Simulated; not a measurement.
# AlC (doublet): correlated methods under varied settings

What do other methods and options give for AlC (doublet) at this geometry, and how long do they take?

Method: the settings change from run to run; program: unnamed code, Gaussian basis.

17 further runs of the same task are left out: 7 that didn't finish, 10 set aside as unsound or not needed.

**1. The system**

The geometry is a PBE0/def2-TZVP stationary point (not a proven minimum) of the parent state, kept for this charge and spin.

2 atoms, charge 0, spin multiplicity 2.

Atoms are counted from 1 here; the program's logs count them from 0.

Bond lengths: Al1–C2 1.967 Å.

**2. CCSD on ROHF/pcseg-2**

in.yaml

```yaml
crystal:
  periodic: [false, false, false]
  atoms:
    - {symbol: Al, position_ang: [0.000000, 0.000000, 0.000000]}
    - {symbol: C, position_ang: [0.000000, 0.000000, 1.966767]}
basis:
  gaussian: {orbitals: pcseg-2}
magnetization: {spin_polarized: false, initial_magnetization: 1}
hamiltonian: {pseudopotentials: {relativity: none}}
correlation: {method: ccsd, electrons: outside_noble_gas}
accuracy: high
```

Launch:

```sh
$ dft run in.yaml --threads 1 --pin off --events-out ev --progress --plain --max-ram 2393MiB
```

Log:

```text
Functional definition: HF
  name "HF"
  cite "Fock, Z. Phys. 61, 126 (1930) doi:10.1007/BF01340294"
  parent pbe
  exchange = exact_x
  correlation = 0
914 factors; integrals over basis functions are off by at most 3.2e-9 eV
mean field evaluation 1: about -7604.8054 eV, gradient 2.0e1 eV
mean field evaluation 2: about -7604.8088 eV, gradient 2.0e1 eV
mean field evaluation 4: about -7606.5138 eV, gradient 3.1e0 eV
mean field evaluation 8: about -7606.7889 eV, gradient 2.3e-1 eV
mean field evaluation 16: about -7606.7900 eV, gradient 7.2e-2 eV
mean field evaluation 32: about -7606.8827 eV, gradient 1.2e0 eV
mean field evaluation 64: about -7606.6993 eV, gradient 2.0e0 eV
mean field evaluation 96: about -7606.7902 eV, gradient 1.2e-8 eV
mean field evaluation 128: about -7602.1545 eV, gradient 1.4e1 eV
mean field evaluation 160: about -7607.6175 eV, gradient 2.1e-1 eV
mean field evaluation 192: about -7607.6197 eV, gradient 4.5e-1 eV
mean field evaluation 224: about -7603.0300 eV, gradient 8.1e0 eV
mean field evaluation 256: about -7602.3311 eV, gradient 8.7e-3 eV
mean field evaluation 288: about -7607.6148 eV, gradient 6.0e-1 eV
mean field evaluation 320: about -7602.8602 eV, gradient 5.7e0 eV
mean field evaluation 352: about -7605.8418 eV, gradient 4.0e0 eV
mean field evaluation 384: about -7603.1726 eV, gradient 9.2e-1 eV
mean field evaluation 416: about -7607.6194 eV, gradient 9.6e-4 eV
mean field evaluation 448: about -7606.7044 eV, gradient 2.0e0 eV
mean field evaluation 480: about -7603.4873 eV, gradient 8.1e-2 eV
mean field evaluation 512: about -7602.7088 eV, gradient 2.7e0 eV
mean field evaluation 544: about -7603.2807 eV, gradient 4.9e-2 eV
mean field evaluation 576: about -7607.6160 eV, gradient 5.4e-1 eV
mean field evaluation 608: about -7607.2499 eV, gradient 2.5e-4 eV
mean field evaluation 640: about -7602.3329 eV, gradient 5.6e-1 eV
mean field evaluation 672: about -7602.6632 eV, gradient 2.1e-3 eV
mean field evaluation 704: about -7603.4875 eV, gradient 1.5e-3 eV
mean field evaluation 736: about -7606.7823 eV, gradient 6.8e-1 eV
mean field evaluation 768: about -7602.6636 eV, gradient 4.1e-1 eV
mean field evaluation 800: about -7606.7901 eV, gradient 5.1e-2 eV
mean field evaluation 832: about -7607.6194 eV, gradient 5.8e-3 eV
mean field -7607.61944383 eV, -279.5748579312 hartree, gradient 9.9e-9 eV, S^2 0.750000; 16 other end points of the search recorded, 0 dependent functions left out
mean field evaluation 864: about -7606.9718 eV, gradient 8.8e-1 eV
mean field evaluation 896: about -7608.3222 eV, gradient 1.6e-1 eV
mean field evaluation 928: about -7606.7021 eV, gradient 1.9e0 eV
mean field evaluation 960: about -7606.8936 eV, gradient 1.7e-1 eV
mean field evaluation 992: about -7609.0107 eV, gradient 3.6e-6 eV
mean field evaluation 1024: about -7608.8349 eV, gradient 1.0e0 eV
mean field evaluation 1056: about -7608.9840 eV, gradient 4.9e-1 eV
mean field evaluation 1088: about -7607.4551 eV, gradient 1.3e-1 eV
mean field evaluation 1120: about -7607.6187 eV, gradient 4.4e-2 eV
mean field evaluation 1152: about -7607.3946 eV, gradient 7.7e-1 eV
mean field evaluation 1184: about -7607.6194 eV, gradient 3.1e-4 eV
determinant -7607.61944383 eV, -279.5748579312 hartree, with singles and doubles -7612.42820671 eV, -279.7515767073 hartree
determinant -7607.24985544 eV, -279.5612758084 hartree, with singles and doubles -7612.37348086 eV, -279.7495655695 hartree
determinant -7606.79017544 eV, -279.5443828798 hartree, with singles and doubles -7612.50862793 eV, -279.7545321326 hartree
determinant -7607.61944383 eV, -279.5748579312 hartree, with singles and doubles -7612.34019763 eV, -279.7483424334 hartree
determinant -7607.24985544 eV, -279.5612758084 hartree, with singles and doubles -7612.29132863 eV, -279.7465465307 hartree
determinant -7606.79017544 eV, -279.5443828798 hartree, with singles and doubles -7612.43545020 eV, -279.7518429008 hartree
unrestricted determinant -7609.01071870 eV, -279.6259863397 hartree, S^2 1.9535
6 core orbitals not correlated: weight in the atoms' cores, before any rotation towards them, 1.000 or more for the frozen orbitals, at most 0.000 for the correlated occupied ones
reference -7606.79017544 eV, -279.5443828798 hartree; 4, 3 occupied and 54, 55 virtual orbitals, 914 factors
second order -4.51411399 eV of doubles, -0.06452402 eV of singles
cycle   1  -5.64527288 eV  change    1.9e-6 eV  update   6.4e-6
cycle   2  -5.64527649 eV  change   -3.6e-6 eV  update   5.4e-6
cycle   3  -5.64527415 eV  change    2.3e-6 eV  update   4.0e-6
cycle   4  -5.64527425 eV  change   -1.0e-7 eV  update   2.0e-6
cycle   5  -5.64527400 eV  change    2.5e-7 eV  update   9.2e-7
cycle   6  -5.64527402 eV  change   -2.3e-8 eV  update   3.9e-7
cycle   7  -5.64527414 eV  change   -1.2e-7 eV  update   1.5e-7
cycle   8  -5.64527419 eV  change   -5.0e-8 eV  update   9.9e-8
cycle   9  -5.64527423 eV  change   -4.5e-8 eV  update   1.1e-7
cycle  10  -5.64527439 eV  change   -1.6e-7 eV  update   2.1e-7
cycle  11  -5.64527441 eV  change   -2.2e-8 eV  update   1.3e-7
cycle  12  -5.64527445 eV  change   -4.1e-8 eV  update   9.1e-8
cycle  13  -5.64527450 eV  change   -4.5e-8 eV  update   7.6e-8
cycle  14  -5.64527462 eV  change   -1.2e-7 eV  update   6.0e-8
cycle  15  -5.64527469 eV  change   -6.9e-8 eV  update   3.6e-8
cycle  16  -5.64527472 eV  change   -3.3e-8 eV  update   1.6e-8
cycle  17  -5.64527473 eV  change   -1.0e-8 eV  update   8.5e-9
cycle  18  -5.64527474 eV  change   -4.7e-9 eV  update   3.9e-9
cycle  19  -5.64527474 eV  change  -4.1e-10 eV  update   1.8e-9
cycle  20  -5.64527474 eV  change  -2.3e-11 eV  update  8.3e-10
WARN: the results are in doubt because among natural orbitals full CI differs from the method by -0.213 eV
Total energy: -7612.43545018 eV, -279.7518428999 hartree
In doubt: among natural orbitals full CI differs from the method by -0.213 eV
```

Wall time 21 s (1 thread of Arm Neoverse V2, shared host).

From the report: correlation -5.6453 eV; T1 0.096; largest double amplitude 0.17. Mind the lines of doubt at the end of the log.

**3. NEVPT4(SD)(1,8)/cc-pVDZ**

in.yaml

```yaml
crystal:
  periodic: [false, false, false]
  atoms:
    - {symbol: Al, position_ang: [0.000000, 0.000000, 0.000000]}
    - {symbol: C, position_ang: [0.000000, 0.000000, 1.966767]}
basis:
  gaussian: {orbitals: cc-pVDZ}
magnetization: {spin_polarized: false, initial_magnetization: 1}
hamiltonian: {pseudopotentials: {relativity: none}}
correlation: {method: fic_nevpt4_sd, electrons: outside_noble_gas, active_space: {window: {electrons: 1, orbitals: 8}, states: [{multiplicity: 2, weights: [1, 1, 1, 1]}], root: 1}}
```

The command is unchanged.

Log:

```text
Functional definition: HF
  name "HF"
  cite "Fock, Z. Phys. 61, 126 (1930) doi:10.1007/BF01340294"
  parent pbe
  exchange = exact_x
  correlation = 0
577 factors; integrals over basis functions are off by at most 1.4e-7 eV
mean field evaluation 1: about -7605.1450 eV, gradient 1.5e1 eV
mean field evaluation 2: about -7605.1468 eV, gradient 1.5e1 eV
mean field evaluation 4: about -7606.4548 eV, gradient 2.6e0 eV
mean field evaluation 8: about -7606.6534 eV, gradient 1.4e-1 eV
mean field evaluation 16: about -7606.6964 eV, gradient 4.1e-1 eV
mean field evaluation 32: about -7607.0867 eV, gradient 5.6e-4 eV
mean field evaluation 64: about -7607.0867 eV, gradient 2.1e-2 eV
mean field evaluation 96: about -7607.0657 eV, gradient 4.0e0 eV
mean field evaluation 128: about -7606.6100 eV, gradient 1.9e0 eV
mean field evaluation 160: about -7607.4408 eV, gradient 1.2e-6 eV
mean field -7607.44077247 eV, -279.5682918798 hartree, gradient 1.2e-6 eV, S^2 0.750000; 16 other end points of the search recorded, 0 dependent functions left out
reference -7607.44077247 eV, -279.5682918798 hartree; 10, 9 occupied and 22, 23 virtual orbitals, 577 factors
state -7606.94038056 eV, -279.5499028162 hartree
state -7606.75489614 eV, -279.5430863895 hartree
state -7602.57186567 eV, -279.3893628553 hartree
state -7602.32787393 eV, -279.3803963242 hartree
state -7606.94038056 eV, -279.5499028162 hartree; corrected -7611.52422177 eV, -279.7183558737 hartree
state -7606.75489614 eV, -279.5430863895 hartree; corrected -7611.65777751 eV, -279.7232639566 hartree
state -7602.57186567 eV, -279.3893628553 hartree; corrected -7608.38566551 eV, -279.6030160585 hartree
state -7602.32787393 eV, -279.3803963242 hartree; corrected -7609.00031467 eV, -279.6256039986 hartree
WARN: 4 active orbitals are nearly empty or full. The corrections depend on them more than the energy does, and are more stable in an active space without them
WARN: the results are in doubt because the series of the state at -7602.32787393 eV, -279.3803963242 hartree diverges, with the sixth order 1.67 times the fourth; more orbitals belong in the active space
Total energy: -7611.65777751 eV, -279.7232639566 hartree
In doubt: the series of the state at -7602.32787393 eV, -279.3803963242 hartree diverges, with the sixth order 1.67 times the fourth; more orbitals belong in the active space
```

Run time: 3.9 s. Hardware: 1 thread of Arm Neoverse V2, shared host.

From the report: 8 determinants; active occupations (of the averaged states) 0.25, 0.25, 0.25, 0.25, 0.00, 0.00, 0.00, 0.00. The program marks this result as in doubt; its last lines say why.

(Continued in part 2 of 2.)
